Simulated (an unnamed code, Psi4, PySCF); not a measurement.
System: formaldehyde, CH$_{2}$O, charge 0, multiplicity 1. SMILES: C=O
Geometry: optimised at B3LYP-D3(BJ)/def2-TZVP (unnamed code).

M06-2X/6-31G* (5d) beside other levels, property by property. Set-up: 6-31G* and kin with 6d, 5d where marked; atomisation electronic, to ground-state atoms; open shells spin-unrestricted; no dispersion term unless named; each state is the SCF solution reached for its charge and spin; spin-orbit terms left out; 6-311+G** with 5d; valence correlation only; non-relativistic. CBS(X,Y): correlation extrapolated as X^-3; Hartree-Fock from the larger set. First-principles rows: single points at B3LYP-D3(BJ) geometries (unnamed code), with unscaled harmonic terms from B3LYP/6-31G* at its own minima, enthalpies of formation by atomisation with measured atoms. Levels can end on unlike triplets.

Measured values: Active Thermochemical Tables 1.112 (ions: stationary electron), as tabulated in the package chemicals; Active Thermochemical Tables 1.112 (ions: stationary electron), as tabulated in the package chemicals; G2/97 table in ASE (Curtiss et al.); CCCBDB table in ASE; NIST CCCBDB, as tabulated in the package chemicals; they hold spin-orbit and core effects, anharmonicity. Coupled cluster (unnamed code) is a level with limits of its own, used here on species with T1 under 0.025 (0.045 for open shells) and stable references: (a) CCSD(T)/CBS(cc-pVTZ,cc-pVQZ); (b) CCSD(T)/CBS(def2-TZVPPD,def2-QZVPPD).

```json
[
 {"property": "size of the dipole moment (D)", "M06-2X/6-31G* (5d) (PySCF)": "2.26", "PBE/6-31G* (unnamed code)": "1.98", "B3LYP/6-311+G** (unnamed code)": "2.46", "wB97X-D/6-31G* (Psi4)": "2.29", "to compare with": "2.33 measured"},
 {"property": "C-H bond dissociation enthalpy at 298 K, to [CH]=O (CHO) + H atom (kcal/mol)", "M06-2X/6-31G* (5d) (PySCF)": "88.4", "PBE/6-31G* (unnamed code)": "85.1", "B3LYP/6-311+G** (unnamed code)": "85.9", "wB97X-D/6-31G* (Psi4)": "87.6", "to compare with": "88.2 measured"},
 {"property": "vertical triplet-singlet gap, E(triplet) - E(singlet) (eV)", "M06-2X/6-31G* (5d) (PySCF)": "3.69", "PBE/6-31G* (unnamed code)": "3.50", "B3LYP/6-311+G** (unnamed code)": "3.34", "wB97X-D/6-31G* (Psi4)": "3.54", "to compare with": "3.67 coupled cluster (b)"},
 {"property": "proton affinity at O (heteroatom site), enthalpy at 298 K, to C=[OH+] (kcal/mol)", "M06-2X/6-31G* (5d) (PySCF)": "168.9", "PBE/6-31G* (unnamed code)": "168.4", "B3LYP/6-311+G** (unnamed code)": "168.6", "wB97X-D/6-31G* (Psi4)": "171.9", "to compare with": "170.5 coupled cluster (a)"},
 {"property": "enthalpy of formation at 298 K (kcal/mol)", "M06-2X/6-31G* (5d) (PySCF)": "-23.7", "PBE/6-31G* (unnamed code)": "-37.8", "B3LYP/6-311+G** (unnamed code)": "-22.3", "wB97X-D/6-31G* (Psi4)": "-23.8", "to compare with": "-26.1 measured"},
 {"property": "vertical ionisation energy to the doublet (eV)", "M06-2X/6-31G* (5d) (PySCF)": "10.85", "PBE/6-31G* (unnamed code)": "10.57", "B3LYP/6-311+G** (unnamed code)": "10.91", "wB97X-D/6-31G* (Psi4)": "10.74", "to compare with": "10.88 measured"},
 {"property": "atomisation energy (kcal/mol)", "M06-2X/6-31G* (5d) (PySCF)": "371.9", "PBE/6-31G* (unnamed code)": "385.9", "B3LYP/6-311+G** (unnamed code)": "370.4", "wB97X-D/6-31G* (Psi4)": "371.9", "to compare with": "373.2 coupled cluster (b)"}
]
```

As the rows show:
- size of the dipole moment: M06-2X/6-31G* (5d) lies 0.07 D below the measured value.
- C-H bond dissociation enthalpy at 298 K, to [CH]=O (CHO) + H atom: M06-2X/6-31G* (5d) lies 0.2 kcal/mol above the measured value.
- vertical triplet-singlet gap, E(triplet) - E(singlet): M06-2X/6-31G* (5d) lies 0.02 eV above coupled cluster.
- proton affinity at O (heteroatom site), enthalpy at 298 K, to C=[OH+]: M06-2X/6-31G* (5d) lies 1.6 kcal/mol below coupled cluster.
- enthalpy of formation at 298 K: M06-2X/6-31G* (5d) lies 2.4 kcal/mol above the measured value.
- vertical ionisation energy to the doublet: M06-2X/6-31G* (5d) lies 0.03 eV below the measured value.
- atomisation energy: M06-2X/6-31G* (5d) lies 1.3 kcal/mol below coupled cluster.

The properties are those with a value to compare with, at most eight drawn at random. No case is left out for the size of its miss. Left out are saddle points of the reference geometry, anions that the best level run finds unbound, excited spin states, species near biochemistry, cases with under five habitual levels, runs that failed or whose electronic state is in doubt, and table entries that another table contradicts.
